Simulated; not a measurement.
# AlNH (quartet): from Hartree-Fock to the top rungs at distance Al1–N2 = 2.060 Å, 6-31G, part 2 of 2

Gaussian basis; 6-31G, core rule «outside noble gas», up to 6 orbitals frozen. Earlier steps stand in the parts before.

**11. CASSCF and MRCISD+Q, 5 electrons in 5 orbitals**

Input file in.yaml:

```yaml
crystal:
  periodic: [false, false, false]
  atoms:
    - {symbol: Al, position_ang: [0.000000, -0.036208, 0.743771]}
    - {symbol: N, position_ang: [0.000000, 0.128639, -1.309623]}
    - {symbol: H, position_ang: [0.000000, -0.818359, -1.710990]}
basis:
  gaussian: {orbitals: 6-31G}
magnetization: {spin_polarized: false, initial_magnetization: 3}
correlation: {method: fic_mrcisd_q, electrons: outside_noble_gas, active_space: {window: {electrons: 5, orbitals: 5}}}
```

Command:

```bash
$ dft run in.yaml --threads 1 --pin off --events-out ev --progress --plain --max-ram 2560MiB --backend cpu
```

Output, cut to the lines that bear on the results:

```text
Functional definition: HF
  name "HF"
  cite "Fock, Z. Phys. 61, 126 (1930) doi:10.1007/BF01340294"
  parent pbe
[...]
302 factors; integrals over basis functions are off by at most 2.9e-4 eV
[...]
mean field -8075.64423811 eV, -296.7744518822 hartree, gradient 1.5e-6 eV, S^2 3.750000; 14 other end points of the search recorded, 0 dependent functions left out
reference -8075.64423811 eV, -296.7744518822 hartree; 12, 9 occupied and 12, 15 virtual orbitals, 302 factors
state -8076.36305201 eV, -296.8008678058 hartree
contracted CI cycle   1: correlation 0.00000000 eV, 0.0000000000 hartree, residual 1.28e1 eV
contracted CI cycle   2: correlation -2.42192570 eV, -0.0890041280 hartree, residual 2.71e0 eV
contracted CI cycle   3: correlation -2.57732902 eV, -0.0947150945 hartree, residual 8.49e-1 eV
contracted CI cycle   4: correlation -2.59503883 eV, -0.0953659180 hartree, residual 2.87e-1 eV
[...]
contracted CI cycle   6: correlation -2.70421305 eV, -0.0993779966 hartree, residual 1.27e-1 eV
contracted CI cycle   7: correlation -2.70468278 eV, -0.0993952589 hartree, residual 5.60e-2 eV
contracted CI cycle   8: correlation -2.70476182 eV, -0.0993981634 hartree, residual 2.31e-2 eV
contracted CI cycle   9: correlation -2.70477593 eV, -0.0993986820 hartree, residual 1.10e-2 eV
contracted CI cycle  10: correlation -2.70477920 eV, -0.0993988022 hartree, residual 4.92e-3 eV
contracted CI cycle  11: correlation -2.70477978 eV, -0.0993988235 hartree, residual 2.03e-3 eV
contracted CI cycle  12: correlation -2.70477987 eV, -0.0993988268 hartree, residual 7.53e-4 eV
state -8076.22460085 eV, -296.7957798195 hartree; corrected -8079.15593850 eV, -296.9035044913 hartree
state -8076.22460085 eV, -296.7957798195 hartree; corrected -8079.15593850 eV, -296.9035044913 hartree
WARN: the results are in doubt because another end's mean lies 0.138 eV lower, and its corrected mean 0.040 eV higher
Total energy: -8079.15593850 eV, -296.9035044913 hartree
In doubt: another end's mean lies 0.138 eV lower, and its corrected mean 0.040 eV higher
```

Wall time 1.6 s (1 thread of AMD EPYC 7R13, shared host).

From the report: 17 determinants; active occupations 1.98, 1.00, 1.00, 1.00, 0.02. The program marks this result as in doubt; its last lines say why.

**12. CASSCF and NEVPT2, 5 electrons in 5 orbitals**

Changes to in.yaml since step 11:

```diff
@@ -9,2 +9,2 @@
 magnetization: {spin_polarized: false, initial_magnetization: 3}
-correlation: {method: fic_mrcisd_q, electrons: outside_noble_gas, active_space: {window: {electrons: 5, orbitals: 5}}}
+correlation: {method: sc_nevpt2, electrons: outside_noble_gas, active_space: {window: {electrons: 5, orbitals: 5}}}
```

Launched as before.

Output, cut to the lines that bear on the results:

```text
Functional definition: HF
  name "HF"
  cite "Fock, Z. Phys. 61, 126 (1930) doi:10.1007/BF01340294"
  parent pbe
[...]
302 factors; integrals over basis functions are off by at most 2.9e-4 eV
[...]
mean field -8075.64423811 eV, -296.7744518822 hartree, gradient 1.5e-6 eV, S^2 3.750000; 14 other end points of the search recorded, 0 dependent functions left out
reference -8075.64423811 eV, -296.7744518822 hartree; 12, 9 occupied and 12, 15 virtual orbitals, 302 factors
state -8076.36305201 eV, -296.8008678058 hartree
state -8076.36305201 eV, -296.8008678058 hartree; corrected -8078.63268604 eV, -296.8842753182 hartree
state -8076.22460085 eV, -296.7957798195 hartree
state -8076.22460085 eV, -296.7957798195 hartree; corrected -8078.59640124 eV, -296.8829418762 hartree
state -8076.36305201 eV, -296.8008678058 hartree; corrected -8078.63268604 eV, -296.8842753182 hartree
the orbitals are reached from a further start. From the first start the search ends at -8076.22459829 eV, -296.7957797255 hartree
Total energy: -8078.63268604 eV, -296.8842753182 hartree
```

Wall time 1.3 s (1 thread of AMD EPYC 7R13, shared host).

From the report: 25 determinants; active occupations 1.95, 1.00, 1.00, 1.00, 0.05.

**13. CASSCF and MRCISD+Q, 9 electrons in 9 orbitals**

Changes to in.yaml since step 12:

```diff
@@ -9,2 +9,2 @@
 magnetization: {spin_polarized: false, initial_magnetization: 3}
-correlation: {method: sc_nevpt2, electrons: outside_noble_gas, active_space: {window: {electrons: 5, orbitals: 5}}}
+correlation: {method: fic_mrcisd_q, electrons: outside_noble_gas, active_space: {window: {electrons: 9, orbitals: 9}, shells: [{species: Al, l: s, shell: 3}, {species: Al, l: p, shell: 3}, {species: H, l: s, shell: 1}, {species: "N", l: s, shell: 2}, {species: "N", l: p, shell: 2}]}}
```

Launched as before.

Output, cut to the lines that bear on the results:

```text
Functional definition: HF
  name "HF"
  cite "Fock, Z. Phys. 61, 126 (1930) doi:10.1007/BF01340294"
  parent pbe
[...]
514 factors; integrals over basis functions are off by at most 1.4e-7 eV
[...]
mean field -8075.64431635 eV, -296.7744547575 hartree, gradient 5.3e-6 eV, S^2 3.750000; 17 other end points of the search recorded, 0 dependent functions left out
reference -8075.64431635 eV, -296.7744547575 hartree; 12, 9 occupied and 12, 15 virtual orbitals, 514 factors
state -8077.72533015 eV, -296.8509306040 hartree
contracted CI cycle   1: correlation 0.00000000 eV, 0.0000000000 hartree, residual 9.05e0 eV
contracted CI cycle   2: correlation -1.27867164 eV, -0.0469903160 hartree, residual 2.07e0 eV
contracted CI cycle   3: correlation -1.35153344 eV, -0.0496679377 hartree, residual 5.99e-1 eV
contracted CI cycle   4: correlation -1.35818831 eV, -0.0499124998 hartree, residual 1.95e-1 eV
contracted CI cycle   5: correlation -1.35885563 eV, -0.0499370234 hartree, residual 6.23e-2 eV
contracted CI cycle   6: correlation -1.35892122 eV, -0.0499394339 hartree, residual 1.76e-2 eV
contracted CI cycle   7: correlation -1.35892640 eV, -0.0499396239 hartree, residual 4.42e-3 eV
contracted CI cycle   8: correlation -1.35892676 eV, -0.0499396373 hartree, residual 1.33e-3 eV
state -8077.72533015 eV, -296.8509306040 hartree; corrected -8079.12496061 eV, -296.9023660747 hartree
Total energy: -8079.12496061 eV, -296.9023660747 hartree
Checks for a lower state left out: starts, orbital_swaps
```

It took 3.4 s on 1 thread of AMD EPYC 7R13, shared host; peak memory 0.34 GiB.

From the report: 3,528 determinants; active occupations 1.99, 1.97, 1.96, 1.01, 1.00, 0.99, 0.04, 0.03, 0.01.

**14. CASSCF and NEVPT2, 9 electrons in 9 orbitals**

Input file in.yaml:

```yaml
crystal:
  periodic: [false, false, false]
  atoms:
    - {symbol: Al, position_ang: [0.000000, -0.036208, 0.743771]}
    - {symbol: N, position_ang: [0.000000, 0.128639, -1.309623]}
    - {symbol: H, position_ang: [0.000000, -0.818359, -1.710990]}
basis:
  gaussian: {orbitals: 6-31G}
magnetization: {spin_polarized: false, initial_magnetization: 3}
correlation: {method: sc_nevpt2, electrons: outside_noble_gas, active_space: {window: {electrons: 9, orbitals: 9}, shells: [{species: Al, l: s, shell: 3}, {species: Al, l: p, shell: 3}, {species: H, l: s, shell: 1}, {species: "N", l: s, shell: 2}, {species: "N", l: p, shell: 2}]}}
```

The command is unchanged.

Output, cut to the lines that bear on the results:

```text
Functional definition: HF
  name "HF"
  cite "Fock, Z. Phys. 61, 126 (1930) doi:10.1007/BF01340294"
  parent pbe
[...]
514 factors; integrals over basis functions are off by at most 1.4e-7 eV
[...]
mean field -8075.64431635 eV, -296.7744547575 hartree, gradient 5.3e-6 eV, S^2 3.750000; 17 other end points of the search recorded, 0 dependent functions left out
reference -8075.64431635 eV, -296.7744547575 hartree; 12, 9 occupied and 12, 15 virtual orbitals, 514 factors
state -8077.72533015 eV, -296.8509306040 hartree
state -8077.72533015 eV, -296.8509306040 hartree; corrected -8078.77945881 eV, -296.8896691180 hartree
Total energy: -8078.77945881 eV, -296.8896691180 hartree
Checks for a lower state left out: starts, orbital_swaps
```

Run time: 2.1 s. Hardware: 1 thread of AMD EPYC 7R13, shared host.

From the report: 3,528 determinants; active occupations 1.99, 1.97, 1.96, 1.01, 1.00, 0.99, 0.04, 0.03, 0.01.

**15. Full CI**

Input file in.yaml:

```yaml
crystal:
  periodic: [false, false, false]
  atoms:
    - {symbol: Al, position_ang: [0.000000, -0.036208, 0.743771]}
    - {symbol: N, position_ang: [0.000000, 0.128639, -1.309623]}
    - {symbol: H, position_ang: [0.000000, -0.818359, -1.710990]}
basis:
  gaussian: {orbitals: 6-31G}
magnetization: {spin_polarized: false, initial_magnetization: 3}
correlation: {method: fci, electrons: outside_noble_gas}
```

Command:

```bash
$ dft run in.yaml --threads 2 --pin off --events-out ev --progress --plain --max-ram 15360MiB --backend cuda --devices 0, --max-vram 18GiB
```

Output, cut to the lines that bear on the results:

```text
Functional definition: HF
  name "HF"
  cite "Fock, Z. Phys. 61, 126 (1930) doi:10.1007/BF01340294"
  parent pbe
[...]
514 factors; integrals over basis functions are off by at most 1.4e-7 eV
[...]
mean field -8075.64431635 eV, -296.7744547575 hartree, gradient 5.3e-6 eV, S^2 3.750000; 17 other end points of the search recorded, 0 dependent functions left out
[...]
determinant -8075.64431635 eV, -296.7744547575 hartree, with singles and doubles -8079.05938928 eV, -296.8999563729 hartree
determinant -8075.59129297 eV, -296.7725061844 hartree, with singles and doubles -8078.99484064 eV, -296.8975842542 hartree
determinant -8075.59027217 eV, -296.7724686704 hartree, with singles and doubles -8079.07954396 eV, -296.9006970438 hartree
determinant -8074.51375476 eV, -296.7329073853 hartree, with singles and doubles -8077.76772381 eV, -296.8524885425 hartree
determinant -8075.64431635 eV, -296.7744547575 hartree, with singles and doubles -8079.06412309 eV, -296.9001303373 hartree
determinant -8075.59129297 eV, -296.7725061844 hartree, with singles and doubles -8079.00066778 eV, -296.8977983976 hartree
determinant -8075.59027217 eV, -296.7724686704 hartree, with singles and doubles -8079.07881650 eV, -296.9006703100 hartree
6 core orbitals not correlated: weight in the atoms' cores, before any rotation towards them, 1.000 or more for the frozen orbitals, at most 0.000 for the correlated occupied ones
reference -8075.64431635 eV, -296.7744547575 hartree; 6, 3 occupied and 12, 15 virtual orbitals, 514 factors
state -8079.17991712 eV, -296.9043856895 hartree
6 core orbitals not correlated: weight in the atoms' cores, before any rotation towards them, 1.000 or more for the frozen orbitals, at most 0.000 for the correlated occupied ones
state -8079.18008296 eV, -296.9043917840 hartree
Total energy: -8079.18008296 eV, -296.9043917840 hartree
```

Run time: 4.9 s. Hardware: 1 × H100 (card shared with other runs) with 2 threads of AMD EPYC 7R13, shared host; peak host memory 0.81 GiB.

From the report: 7,588,672 determinants, symmetry A''.

**16. Natural occupations**

Natural occupations of the FCI state about the gap (report; correlated orbitals 1 to 10): 1.980, 1.963, 1.921, 1.002, 0.995, 0.988, 0.044, 0.033, 0.031, 0.014. The count of effectively unpaired electrons, Σ n²(2 − n)², is 3.05; a single determinant of this spin has 3.

**17. All levels against the top one**

The yardstick is full CI for this spin, exact in this basis with these frozen cores. Rows without a time come out of other runs: HF, MP2 and CCSD of CCSD(T), CCSDT of CCSDT(Q), CASSCF and MRCISD of the multireference runs.

Differences are taken before rounding.

```
          method  energy from the lowest RHF (kcal/mol)  from FCI (kcal/mol)         time
             RHF                                   0.00               +81.54             
             UHF                                  -7.01               +74.52             
            RMP2                                 -61.82               +19.72             
            UMP2                                 -64.65               +16.89             
            CISD                                 -75.01                +6.53       0.85 s
           RCCSD                                 -79.32                +2.22             
           UCCSD                                 -79.47                +2.07             
        RCCSD(T)                                 -80.82                +0.71        2.1 s
        UCCSD(T)                                 -80.92                +0.62        1.1 s
         BCCD(T)                                 -80.84                +0.70          2 s
          RCCSDT                                 -81.31                +0.23             
          UCCSDT                                 -81.34                +0.20             
       RCCSDT(Q)                                 -81.54                 0.00        4.5 s
       UCCSDT(Q)                                 -81.56                -0.02        3.3 s
         RCCSDTQ                                 -81.52                +0.01   15 s (GPU)
         UCCSDTQ                                 -81.55                -0.01   12 s (GPU)
     CASSCF pair                                 -16.58               +64.96             
     NEVPT2 pair                                 -68.92               +12.62        1.3 s
  CASSCF valence                                 -47.99               +33.55             
  NEVPT2 valence                                 -72.30                +9.24        2.1 s
  MRCISD valence                                 -79.33                +2.21             
MRCISD+Q valence                                 -80.27                +1.27        3.4 s
             FCI                                 -81.54                    0  4.9 s (GPU)
```

Some runs used a GPU and others CPU threads alone; cost is compared among the CPU runs only.

Among the levels timed on like hardware, those that no quicker one beats, quickest first: CISD (0.85 s, +6.53 kcal/mol); UCCSD(T) (1.1 s, +0.62 kcal/mol); UCCSDT(Q) (3.3 s, -0.02 kcal/mol); RCCSDT(Q) (4.5 s, 0.00 kcal/mol).

Not comparable, so not listed: CASSCF and MRCISD+Q, 5 electrons in 5 orbitals (they don't share determinant, frozen orbitals or solution with the rows shown, or repeat one).

**18. Summary of results**

What follows sums up all 2 parts.

| quantity | value |
| --- | --- |
| FCI below the RHF energy | -3.5358 eV |
| RMP2 from FCI | +19.72 kcal/mol |
| UMP2 from FCI | +16.89 kcal/mol |
| RCCSD from FCI | +2.22 kcal/mol |
| RCCSD(T) from FCI | +0.71 kcal/mol |
| UCCSD(T) from FCI | +0.62 kcal/mol |
| RCCSDT(Q) from FCI | 0.00 kcal/mol |
| UCCSDT(Q) from FCI | -0.02 kcal/mol |
| NEVPT2 pair from FCI | +12.62 kcal/mol |
| NEVPT2 valence from FCI | +9.24 kcal/mol |
| MRCISD+Q valence from FCI | +1.27 kcal/mol |
| levels within 1 kcal/mol (43 meV) | RCCSD(T), UCCSD(T), BCCD(T), RCCSDT, UCCSDT, RCCSDT(Q), UCCSDT(Q), RCCSDTQ, UCCSDTQ |
| T1 diagnostic | 0.071 |
| effectively unpaired electrons | 3.05 |

What this shows: RCCSD(T) misses by +0.71 kcal/mol, 0.9 % of the correlation energy. The occupations are near whole numbers, but T1 = 0.071 shows that the orbitals relax strongly. Of the multireference levels listed MRCISD+Q valence comes nearest in total energy (+1.27 kcal/mol), which doesn't show that its space is the better one. These misses are within one basis, not against nature; the frozen cores of restricted and unrestricted runs differ, which can shift their rows.

RCCSDT(Q) reaches 0.00 kcal/mol from the reference in 4.5 s; the quickest level in the cost chart, CISD, takes 0.85 s and misses by 6.53 kcal/mol.
